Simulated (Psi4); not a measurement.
# OH (SMILES [OH]): a chain of runs

Aim: a structure relaxation (UPBE/3-21G), then vibrational wavenumbers of OH. 

Program for the calculation: Psi4 1.11.

**What is known from experiment.**

The best established values for the free radical concern the A ²Σ⁺–X ²Π transition. Comb-referenced laser-induced fluorescence on a cold molecular beam puts the v = 0 origin of A at 971954529.2 MHz for ¹⁶OH and at 973940524.8 MHz for ¹⁶OD, the latter with errors of 0.021 and 0.062 MHz [1]. These are origins of an effective Hamiltonian written in N². The stretch is softer in A than in X, so zero-point energy lowers the origin by roughly 280 cm⁻¹ in OH and 200 cm⁻¹ in OD relative to the difference between the potential minima.

For OD, a fit to earlier term values gives 32528.873 cm⁻¹, counted from the lowest X level [2]. This is about 42 cm⁻¹ above the beam value because the zero of energy differs.

The rotational constants of A (v = 0) are 508601.5809 ± 0.0053 MHz for OH and 271124.841 ± 0.013 MHz for OD [1]. For X (v = 0), a global fit from earlier work gives 555661.4693 and 296158.6891 MHz [1], while another set based on earlier data has 18.5504 and 9.8831 cm⁻¹ [2]. The two OH values differ by about 0.016 cm⁻¹, probably through the form of the Hamiltonian. The spin-orbit constant of X in OH, also from earlier data, is −139.0746 cm⁻¹ [2].

Hyperfine constants of A (v = 0) come from fits that join the beam lines to earlier splittings. For the proton, b_F is 772.077 ± 0.026 MHz and c is 161.732 ± 0.068 MHz; for the deuteron they are 118.468 ± 0.020 and 24.863 ± 0.056 MHz, with eQq₀ = 0.277 ± 0.026 MHz [1]. The ratios of H to D, near 6.5, are those expected from the nuclear moments.

The D ²Σ⁻ state was measured by vacuum-ultraviolet Fourier-transform absorption in discharges through water vapour and helium. Counted from the lowest X level, its v = 0 and v = 1 origins are 81798.3457 ± 0.0084 and 84361.745 ± 0.033 cm⁻¹ in OH, and 81904.8700 ± 0.0092 and 83813.5024 ± 0.0059 cm⁻¹ in OD [2]. The vibrational intervals are thus 2563.40 and 1908.63 cm⁻¹. In OD, B is 8.22893 ± 0.00045 cm⁻¹ for v = 0 and 8.0568 ± 0.0059 cm⁻¹ for v = 1 [2].

Matrix values are less direct. The OH stretch lies at 3548.5 cm⁻¹ in irradiated, carbon-doped solid argon at 10 K [4]. A harmonic frequency for the free radical should be roughly 190 cm⁻¹ higher, mostly through anharmonicity, with some 20 cm⁻¹ due to the matrix. In solid neon at 7 K, OH from photolysed trace water shows sharp lines at 308 and 283 nm [3], which match the 0–0 and 1–0 bands of A–X.

The most doubtful value for structural comparison is B = 15.201 ± 0.014 cm⁻¹ for D (v = 0) in OH, a locally perturbed level fitted with higher-order terms [2]. It is about two per cent below what mass scaling from OD gives.

Sources

[1] "Precision spectra of $A\, ^2\Sigma^+,v'=0 \leftarrow X\, ^2\Pi_{3/2},v''=0,J''=3/2$ transitions in $^{16}$OH and $^{16}$OD" (2018, arXiv:1805.10194)
[2] "High-resolution one-photon absorption spectroscopy of the $D\,{}^2\Sigma^- \leftarrow X\,{}^2\Pi$ system of radical OH and OD" (2017, arXiv:1709.02509)
[3] "Can neutral and ionized PAHs be carriers of the UV extinction bump and the diffuse interstellar bands?" (2011, arXiv:1108.2972)
[4] "Laboratory experiments on the low temperature formation of carbonaceous grains in the ISM" (2017, arXiv:1710.08445)

This is context; the session makes no direct comparison.

### 1 The system as given

OH: 2 atoms, total charge 0, spin state doublet. SMILES: `[OH]`. The coordinates come from a PBE0-D4/def2-TZVP relaxation. The run starts from this shape.

Bond lengths: O1–H2 0.973 Å.

### 2 A geometry optimisation at UPBE/3-21G (density fitting) (run 1)

Input file run_ase.py:

```python
import numpy as np
from ase.calculators.psi4 import Psi4
from ase import Atoms
from ase.optimize import FIRE

atoms = Atoms(['O', 'H'], positions=[
    [0.415880, -0.133150, 0.214550],
    [-0.415880, 0.133150, -0.214550],
])
calc = Psi4(atoms=atoms, method='pbe', basis='3-21G', memory='1600MB', num_threads=1, charge=0, multiplicity=2, label='ho', reference='uks')
atoms.calc = calc

opt = FIRE(atoms)
done = opt.run(fmax=0.05, steps=40)
print('converged:', done)
for s, p in zip(atoms.symbols, atoms.positions):
    print(f'{s:2s} {p[0]:12.6f} {p[1]:12.6f} {p[2]:12.6f}')
```

Run with:

```bash
$ python run_ase.py
```

ho.dat:

```text
[...]
  Running in c1 symmetry.
[...]
  Nuclear repulsion =    4.114056683866355
[...]
  Multiplicity = 2
[...]
  Nalpha       = 5
  Nbeta        = 4
[...]
    Number of basis functions: 11
[...]
   @DF-UKS iter   1:   -75.17930706629645   -2.60956e-01   2.77464e-02 DIIS/ADIIS
[...]
   @DF-UKS iter   9:   -75.21501860345801   -4.26326e-13   5.13661e-09 DIIS
[...]
   @S^2 Observed:                7.511111370E-01
[...]
    Orbital Energies [Eh]
    ---------------------
    Alpha Occupied:
       1A    -18.688761     2A     -0.880372     3A     -0.369801
       4A     -0.304334     5A     -0.223885
    Alpha Virtual:
       6A      0.060322     7A      0.839093     8A      1.281715
       9A      1.344827    10A      1.472323    11A      2.380741
    Beta Occupied:
       1A    -18.667039     2A     -0.824018     3A     -0.345048
       4A     -0.198031
[...]
  @DF-UKS Final Energy:   -75.21501860345801
   => Energetics <=
    Nuclear Repulsion Energy =              4.1140566838663553
    One-Electron Energy =                -111.8768003963036648
    Two-Electron Energy =                  41.3381750835784558
    DFT Exchange-Correlation Energy =      -8.7904499745991522
    Empirical Dispersion Energy =           0.0000000000000000
    VV10 Nonlocal Energy =                  0.0000000000000000
    Total Energy =                        -75.2150186034580059
  UHF NO Occupations:
  HONO-2 :    3  A 1.9999693
  HONO-1 :    4  A 1.9994931
[...]
 Multipole Moments:
 ------------------------------------------------------------------------------------
     Multipole            Electronic (a.u.)      Nuclear  (a.u.)        Total (a.u.)
 ------------------------------------------------------------------------------------
 L = 1.  Multiply by 2.5417464519 to convert [e a0] to [Debye]
 Dipole X            :          0.1893918           -0.7754508           -0.5860589
 Dipole Y            :         -0.0606365            0.2482718            0.1876352
 Dipole Z            :          0.0977061           -0.4000504           -0.3023443
 Magnitude           :                                                    0.6856268
[...]
  -Total Gradient:
     Atom            X                  Y                   Z
    ------   -----------------  -----------------  -----------------
       1        0.000074493591    -0.000023850456     0.000038431221
       2       -0.000075700879     0.000024236986    -0.000039054053
[...]
```

Standard output:

```text
Step     Time          Energy          fmax
FIRE:    0 hh:mm:ss    -2046.643655        2.337637
FIRE:    1 hh:mm:ss    -2046.703455        0.323747
FIRE:    2 hh:mm:ss    -2046.674115        1.330603
FIRE:    3 hh:mm:ss    -2046.682384        1.153831
FIRE:    4 hh:mm:ss    -2046.694564        0.802559
FIRE:    5 hh:mm:ss    -2046.703632        0.291878
FIRE:    6 hh:mm:ss    -2046.703397        0.330287
FIRE:    7 hh:mm:ss    -2046.703529        0.315113
FIRE:    8 hh:mm:ss    -2046.703772        0.285541
FIRE:    9 hh:mm:ss    -2046.704080        0.243174
FIRE:   10 hh:mm:ss    -2046.704397        0.190206
FIRE:   11 hh:mm:ss    -2046.704669        0.129285
FIRE:   12 hh:mm:ss    -2046.704849        0.063373
FIRE:   13 hh:mm:ss    -2046.704906        0.004554
converged: True
O      0.439792    -0.140806     0.226886
H     -0.439786     0.140804    -0.226883
```

Wall time 27 s (1 thread of Intel Xeon Platinum 8375C at 2.90GHz (Ice Lake), shared host); peak memory 0.29 GiB.

Step by step:

| step | energy from the first frame kept (eV) | largest force (eV/Å) |
| --- | --- | --- |
| 0 | 0.0000 | 2.3376 |
| 1 | -0.0598 | 0.3237 |
| 2 | -0.0305 | 1.3306 |
| 3 | -0.0387 | 1.1538 |
| 4 | -0.0509 | 0.8026 |
| 5 | -0.0600 | 0.2919 |
| 6 | -0.0597 | 0.3303 |
| 7 | -0.0599 | 0.3151 |
| 8 | -0.0601 | 0.2855 |
| 9 | -0.0604 | 0.2432 |
| 10 | -0.0607 | 0.1902 |
| 11 | -0.0610 | 0.1293 |
| 12 | -0.0612 | 0.0634 |
| 13 | -0.0613 | 0.0046 |

After the run. Bond lengths: O1–H2 1.029 Å.

### 3 The harmonic vibrations at UPBE/3-21G (density fitting) (run 2)

Input file ho.xyz:

```xyz
2
HO
O      0.418714    -0.134057     0.216012
H     -0.460864     0.147552    -0.237757
```

Input file ho_ase.py:

```python
import numpy as np
from ase.calculators.psi4 import Psi4
from ase.io import read
from ase.vibrations import Vibrations

mol = read('ho.xyz')
calc = Psi4(atoms=mol, method='pbe', basis='3-21G', memory='1600MB', num_threads=1, charge=0, multiplicity=2, label='psi4-calc', reference='uks')
mol.calc = calc

vib = Vibrations(mol, delta=0.01)
vib.run()
vib.summary()
```

Run with:

```bash
$ python ho_ase.py
```

psi4-calc.dat:

```text
[...]
  Running in c1 symmetry.
[...]
  Nuclear repulsion =    4.131605091724325
[...]
  Multiplicity = 2
[...]
  Nalpha       = 5
  Nbeta        = 4
[...]
    Number of basis functions: 11
[...]
   @DF-UKS iter   1:   -75.17933242601214   -2.59131e-01   2.77902e-02 ADIIS/DIIS
[...]
   @DF-UKS iter   9:   -75.21500705435525   -3.69482e-13   6.27210e-09 DIIS
[...]
   @S^2 Observed:                7.510880668E-01
[...]
    Orbital Energies [Eh]
    ---------------------
    Alpha Occupied:
       1A    -18.688316     2A     -0.881394     3A     -0.369987
       4A     -0.304373     5A     -0.223931
    Alpha Virtual:
       6A      0.062068     7A      0.841276     8A      1.281752
       9A      1.344864    10A      1.471549    11A      2.383008
    Beta Occupied:
       1A    -18.666606     2A     -0.825150     3A     -0.345138
       4A     -0.198081
[...]
  @DF-UKS Final Energy:   -75.21500705435525
   => Energetics <=
    Nuclear Repulsion Energy =              4.1316050917243254
    One-Electron Energy =                -111.9088969575211365
    Two-Electron Energy =                  41.3546198062746555
    DFT Exchange-Correlation Energy =      -8.7923349948330998
    Empirical Dispersion Energy =           0.0000000000000000
    VV10 Nonlocal Energy =                  0.0000000000000000
    Total Energy =                        -75.2150070543552545
  UHF NO Occupations:
  HONO-2 :    3  A 1.9999693
  HONO-1 :    4  A 1.9995046
[...]
 Multipole Moments:
 ------------------------------------------------------------------------------------
     Multipole            Electronic (a.u.)      Nuclear  (a.u.)        Total (a.u.)
 ------------------------------------------------------------------------------------
 L = 1.  Multiply by 2.5417464519 to convert [e a0] to [Debye]
 Dipole X            :          0.1859422           -0.7754508           -0.5895085
 Dipole Y            :         -0.0595320            0.2482712            0.1887393
 Dipole Z            :          0.0938125           -0.3912342           -0.2974217
 Magnitude           :                                                    0.6867332
[...]
  -Total Gradient:
     Atom            X                  Y                   Z
    ------   -----------------  -----------------  -----------------
       1       -0.002489837213     0.000797155394    -0.001256184501
       2        0.002488599461    -0.000796759110     0.001255560024
[...]
```

On the terminal:

```text
---------------------
  #    meV     cm^-1
---------------------
  0    0.1i      1.0i
  1    0.0i      0.2i
  2    0.4       3.0
  3    2.0      16.0
  4    4.4      35.9
  5  390.9    3152.6
---------------------
Zero-point energy: 0.199 eV
```

It took 20 s on 1 thread of Intel Xeon Platinum 8375C at 2.90GHz (Ice Lake), shared host; peak memory 0.3 GiB.

### 4 Outcome

```
                                             quantity         value
           run 1, UPBE/3-21G: total energy at the end  -75.21502 Eh
                     run 1, UPBE/3-21G: dipole moment        1.74 D
run 1, UPBE/3-21G: HOMO energy (highest over α and β)      -5.39 eV
 run 1, UPBE/3-21G: LUMO energy (lowest over α and β)      -4.68 eV
                       run 1, UPBE/3-21G: bond length       1.029 Å
                              run 1, UPBE/3-21G: ⟨S²⟩         0.751
```

The optimisation (run 1, UPBE/3-21G) took 13 steps and changed the energy by -0.061 eV.
